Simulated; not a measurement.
**C₄H₆F₂: reading failed and doubtful runs**

Aim: try 3 inputs for C₄H₆F₂ as typed, read how each ends, and find what has to change.

The runs use an electronic-structure code, Gaussian basis; the settings change from run to run.

**1. The geometry**

The structure was relaxed beforehand with PBE0-D4 in a triple-zeta def2 set.

12 atoms, charge 0, spin multiplicity 1.

Atoms are counted from 1 here; the program's logs count them from 0.

Bond lengths: C1–C2 1.493 Å, C1–H7 1.095 Å, C1–H8 1.092 Å, C1–H9 1.091 Å, C2–C3 1.324 Å, C2–C5 1.491 Å, C3–F4 1.339 Å, C3–H10 1.084 Å, C5–F6 1.389 Å, C5–H11 1.096 Å, C5–H12 1.090 Å. Angles: C2–C1–H7 110.8°, C2–C1–H8 110.5°, C2–C1–H9 111.6°, H7–C1–H8 107.1°, H7–C1–H9 108.3°, H8–C1–H9 108.4°, C1–C2–C3 120.8°, C1–C2–C5 117.6°, C3–C2–C5 121.5°, C2–C3–F4 122.9°, C2–C3–H10 125.0°, F4–C3–H10 112.2°, C2–C5–F6 110.0°, C2–C5–H11 110.6°, C2–C5–H12 111.8°, F6–C5–H11 106.8°, F6–C5–H12 108.1°, H11–C5–H12 109.3°.

**2. Attempt 1**

Contents of in.yaml:

```yaml
crystal:
  periodic: [false, false, false]
  atoms:
    - {symbol: C, position_ang: [-0.268701, -1.258201, 0.602468]}
    - {symbol: C, position_ang: [0.123964, -0.030198, -0.150634]}
    - {symbol: C, position_ang: [0.992275, -0.094663, -1.147858]}
    - {symbol: F, position_ang: [1.376378, 0.980505, -1.848370]}
    - {symbol: C, position_ang: [-0.505051, 1.259454, 0.253317]}
    - {symbol: F, position_ang: [-0.288223, 1.490558, 1.605718]}
    - {symbol: H, position_ang: [-1.346154, -1.434692, 0.523376]}
    - {symbol: H, position_ang: [-0.037958, -1.145901, 1.664398]}
    - {symbol: H, position_ang: [0.250586, -2.141902, 0.228975]}
    - {symbol: H, position_ang: [1.466491, -1.003473, -1.500968]}
    - {symbol: H, position_ang: [-1.590655, 1.220634, 0.107818]}
    - {symbol: H, position_ang: [-0.095852, 2.102580, -0.304040]}
basis:
  gaussian: {orbitals: pcseg-2}
total_charge: -1
magnetization: {spin_polarized: true, initial_magnetization: 2}
hamiltonian: {xc: {name: B2PLYP}}
accuracy: high
```

The run is started by

```console
dft run in.yaml --threads 4 --pin off --events-out ev --progress --plain --max-ram 10444MiB
```

What it wrote:

```text
Error: a molecule whose nuclei and cores have a total charge of 48 cannot have a net charge of -1 together with 2 unpaired electrons
```

Wall time 0.05 s (4 threads of AMD EPYC 7B13, shared host).

Diagnosis: The program refused the input. The number of unpaired electrons doesn't fit the electron count. Cure: make charge and initial_magnetization agree: an even electron count takes an even number of unpaired electrons.

**3. Attempt 2**

Contents of in.yaml:

```yaml
crystal:
  periodic: [false, false, false]
  atoms:
    - {symbol: C, position_ang: [-0.386389, -1.175308, 0.662845]}
    - {symbol: C, position_ang: [0.112561, -0.184859, -0.063738]}
    - {symbol: C, position_ang: [1.098460, 0.009677, -1.191867]}
    - {symbol: F, position_ang: [1.414118, 1.218570, -1.766004]}
    - {symbol: C, position_ang: [-0.465745, 1.095002, 0.284855]}
    - {symbol: F, position_ang: [-0.278347, 1.546787, 1.788881]}
    - {symbol: H, position_ang: [-1.346960, -1.343173, 0.383171]}
    - {symbol: H, position_ang: [-0.039547, -1.092292, 1.624504]}
    - {symbol: H, position_ang: [0.302825, -2.116266, 0.381566]}
    - {symbol: H, position_ang: [1.434127, -0.917742, -1.432496]}
    - {symbol: H, position_ang: [-1.567533, 1.177059, 0.066541]}
    - {symbol: H, position_ang: [0.019258, 2.088247, -0.246377]}
basis:
  gaussian: {orbitals: ANO-RCC-VTZP, final_grid: {core_spheres: 8, valence_spheres: 7, degree: 23}}
hamiltonian: {xc: {name: wB97X}}
relax: {f_tol: 0.001, max_steps: 1}
output: {forces: true}
```

Launched as before.

What it wrote:

```text
Functional definition: wB97X
  name "wB97X"
  cite "Chai & Head-Gordon, J. Chem. Phys. 128, 084106 (2008) doi:10.1063/1.2834918"
  cite "Becke, J. Chem. Phys. 107, 8554 (1997) doi:10.1063/1.475007"
  parameter omega = 0.3/bohr
  parameter cx = 0.157706
  parameter cx1 = 0.726479
  parameter cx2 = 1.04760
  parameter cx3 = -5.70635
  parameter cx4 = 13.2794
  parameter css1 = -4.33879
  parameter css2 = 18.2308
  parameter css3 = -31.7430
  parameter css4 = 17.2901
  parameter cos1 = 2.37031
  parameter cos2 = -11.3995
  parameter cos3 = 6.58405
  parameter cos4 = -3.78132
  # The coefficients of nought are those of the uniform gas.
  exchange = spin_sum(e_x_unif_sr(omega)*poly(b97_u_x, 1 - cx, cx1, cx2, cx3, cx4)) + cx*exact_x_sr(omega)
      + exact_x_lr(omega)
  correlation = spin_sum(e_c_pw_same_spin*poly(b97_u_same, 1, css1, css2, css3, css4))
      + integral(e_c_pw_opposite_spin*poly(b97_u_opposite, 1, cos1, cos2, cos3, cos4))
1624 factors; their error is unknown
580 factors; integrals over basis functions are off by at most 2.4e-6 eV
mean field evaluation 1: about -9678.5721 eV, gradient 5.0e1 eV
mean field evaluation 2: about -9678.2923 eV, gradient 5.5e1 eV
mean field evaluation 4: about -9683.7749 eV, gradient 2.5e0 eV
mean field evaluation 8: about -9683.7892 eV, gradient 1.2e-1 eV
mean field evaluation 16: about -9683.7716 eV, gradient 8.5e-4 eV
mean field -9683.77160233 eV, -355.8720424895 hartree, gradient 3.2e-5 eV, S^2 0.000000; 0 other end points of the search recorded, 0 dependent functions left out
the calculation of the forces begins
reference -9683.77154327 eV, -355.8720403189 hartree; 24, 24 occupied and 240, 240 virtual orbitals, 1624 factors
relax step   1: F+E_penalty+E_count = -9683.77160233 eV  Δ(F+E_penalty+E_count) = +0.000e0 eV  max|allowed force component| = 9.410e0 eV/Å  Δτ_max = 0.0000 Å  (37 SCF iters, accepted)
Error: geometry relaxation did not converge after 1 steps: max|allowed force component| = 9.41e0 eV/Å (threshold 1.0e-3). Raise `relax.max_steps` over both its present limit and 1, loosen `relax.f_tol`, or start from a geometry closer to equilibrium. Where this run's directory can be resumed (`checkpoint.write`), a resume goes on for up to `relax.max_steps` more
```

It took 15 s on 4 threads of AMD EPYC 7B13, shared host; peak memory 1.4 GiB.

What is wrong: It stopped unconverged. The relaxation is allowed too few steps for its threshold. The start was also shaken off the relaxed geometry, so there is far to go. Cure: raise relax.max_steps.

**4. Attempt 3**

Contents of in.yaml:

```yaml
crystal:
  periodic: [false, false, false]
  atoms:
    - {symbol: C, position_ang: [-0.591142, -2.768043, 1.325431]}
    - {symbol: C, position_ang: [0.272721, -0.066436, -0.331394]}
    - {symbol: C, position_ang: [2.183006, -0.208258, -2.525287]}
    - {symbol: F, position_ang: [3.028033, 2.157112, -4.066414]}
    - {symbol: C, position_ang: [-1.111113, 2.770798, 0.557297]}
    - {symbol: F, position_ang: [-0.634091, 3.279227, 3.532579]}
    - {symbol: H, position_ang: [-2.961538, -3.156323, 1.151428]}
    - {symbol: H, position_ang: [-0.083508, -2.520983, 3.661676]}
    - {symbol: H, position_ang: [0.551289, -4.712184, 0.503745]}
    - {symbol: H, position_ang: [3.226279, -2.207640, -3.302129]}
    - {symbol: H, position_ang: [-3.499441, 2.685396, 0.237199]}
    - {symbol: H, position_ang: [-0.210874, 4.625677, -0.668889]}
basis:
  gaussian: {orbitals: def2-TZVP, final_grid: {core_spheres: 5, valence_spheres: 4, degree: 11}}
hamiltonian: {xc: {name: wB97X}}
scf: {lower_state_search: full}
output: {forces: true}
```

The command is unchanged.

What it wrote:

```text
Functional definition: wB97X
  name "wB97X"
  cite "Chai & Head-Gordon, J. Chem. Phys. 128, 084106 (2008) doi:10.1063/1.2834918"
  cite "Becke, J. Chem. Phys. 107, 8554 (1997) doi:10.1063/1.475007"
  parameter omega = 0.3/bohr
  parameter cx = 0.157706
  parameter cx1 = 0.726479
  parameter cx2 = 1.04760
  parameter cx3 = -5.70635
  parameter cx4 = 13.2794
  parameter css1 = -4.33879
  parameter css2 = 18.2308
  parameter css3 = -31.7430
  parameter css4 = 17.2901
  parameter cos1 = 2.37031
  parameter cos2 = -11.3995
  parameter cos3 = 6.58405
  parameter cos4 = -3.78132
  # The coefficients of nought are those of the uniform gas.
  exchange = spin_sum(e_x_unif_sr(omega)*poly(b97_u_x, 1 - cx, cx1, cx2, cx3, cx4)) + cx*exact_x_sr(omega)
      + exact_x_lr(omega)
  correlation = spin_sum(e_c_pw_same_spin*poly(b97_u_same, 1, css1, css2, css3, css4))
      + integral(e_c_pw_opposite_spin*poly(b97_u_opposite, 1, cos1, cos2, cos3, cos4))
1296 factors; their error is unknown
336 factors; integrals over basis functions are off by at most 3.3e-5 eV
mean field evaluation 1: about -9583.5815 eV, gradient 8.9e1 eV
mean field evaluation 2: about -8715.7527 eV, gradient 3.6e2 eV
mean field evaluation 4: about -9610.5766 eV, gradient 4.7e1 eV
mean field evaluation 8: about -9610.5759 eV, gradient 4.7e1 eV
mean field evaluation 16: about -9620.4400 eV, gradient 3.5e-1 eV
mean field evaluation 32: about -9620.0421 eV, gradient 6.4e0 eV
mean field evaluation 64: about -9590.1146 eV, gradient 8.4e1 eV
mean field evaluation 96: about -9612.4797 eV, gradient 1.2e1 eV
mean field -9620.44116959 eV, -353.5446920133 hartree, gradient 1.0e-5 eV, S^2 0.000000; 6 other end points of the search recorded, 0 dependent functions left out
the calculation of the forces begins
reference -9620.44111426 eV, -353.5446899798 hartree; 24, 24 occupied and 198, 198 virtual orbitals, 1296 factors
Total energy: -9620.44111426 eV, -353.5446899798 hartree
Atom 0 at    -0.591142    -2.768043     1.325431 Å, force    -0.463002    -1.735188     1.010709 eV/Å
Atom 1 at     0.272721    -0.066436    -0.331394 Å, force    -0.310353     0.007588     0.336810 eV/Å
Atom 2 at     2.183006    -0.208258    -2.525287 Å, force     1.563978    -0.820130    -1.614263 eV/Å
Atom 3 at     3.028033     2.157112    -4.066414 Å, force    -0.574425    -1.782951     1.064741 eV/Å
Atom 4 at    -1.111113     2.770798     0.557297 Å, force    -1.050688     1.586840    -0.813047 eV/Å
Atom 5 at    -0.634091     3.279227     3.532579 Å, force    -0.145366    -0.291905    -1.063599 eV/Å
Atom 6 at    -2.961538    -3.156323     1.151428 Å, force     2.383211     0.460977     0.082979 eV/Å
Atom 7 at    -0.083508    -2.520983     3.661676 Å, force    -0.452764    -0.135660    -2.330181 eV/Å
Atom 8 at     0.551289    -4.712184     0.503745 Å, force    -1.212789     2.127630     0.827879 eV/Å
Atom 9 at     3.226279    -2.207640    -3.302129 Å, force    -1.205973     2.526656     0.835903 eV/Å
Atom 10 at    -3.499441     2.685396     0.237199 Å, force     2.551326     0.138141     0.291987 eV/Å
Atom 11 at    -0.210874     4.625677    -0.668889 Å, force    -1.083155    -2.081999     1.370082 eV/Å
Dipole moment:    -0.124378    -2.743424    -0.839494 e Å
```

Wall time 12 s (4 threads of AMD EPYC 7B13, shared host); peak memory 0.62 GiB.

**Diagnosis.** The run converged, but a converged run isn't a right one. The geometry is stretched to more than twice its size. The shortest distance is 2.39 Å (C3–H10), against 1.08 Å in the relaxed molecule. Its energy is no property of the relaxed molecule. Cure: use the relaxed coordinates.

**5. Summary**

```csv
attempt,level,ended,cause,time
1,B2PLYP/pcseg-2,refused,the number of unpaired electrons doesn't fit the electron count,0.05 s
2,wB97X/ANO-RCC-VTZP,not converged,the relaxation is allowed too few steps for its threshold,15 s
3,wB97X/def2-TZVP,converged,the geometry is stretched to more than twice its size,12 s
```

**Reading.** 1 refused, 1 not converged, 1 converged. A refusal costs next to no computing time. The dangerous case is the input that converges on a wrong geometry, charge, spin, basis or grid: often only a look at the input shows it.
